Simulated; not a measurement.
Task: Rh (fcc (Cu type), space group No. 225) is relaxed with DFT-PBEsol with PAW potentials. What lattice parameters of the conventional cell result?

Result: a = 3.780 Å.

Measured, for comparison: a (Å) 3.794 [static lattice; 0 K; as given in Daniel Mejia-Rodriguez, S. B. Trickey, Physical review. B. (2018), arXiv:1807.09216] against 3.780. The calculation is for a static lattice.

Space group Fm-3m (fcc (Cu type)). Symmetry was held in the PBEsol relaxation. The run is not spin-polarised.

Potentials: the earlier of the program's two PAW sets. The files were generated under PBE; for other functionals the program regenerates the frozen cores, and for LDA and PBEsol the local potential too.
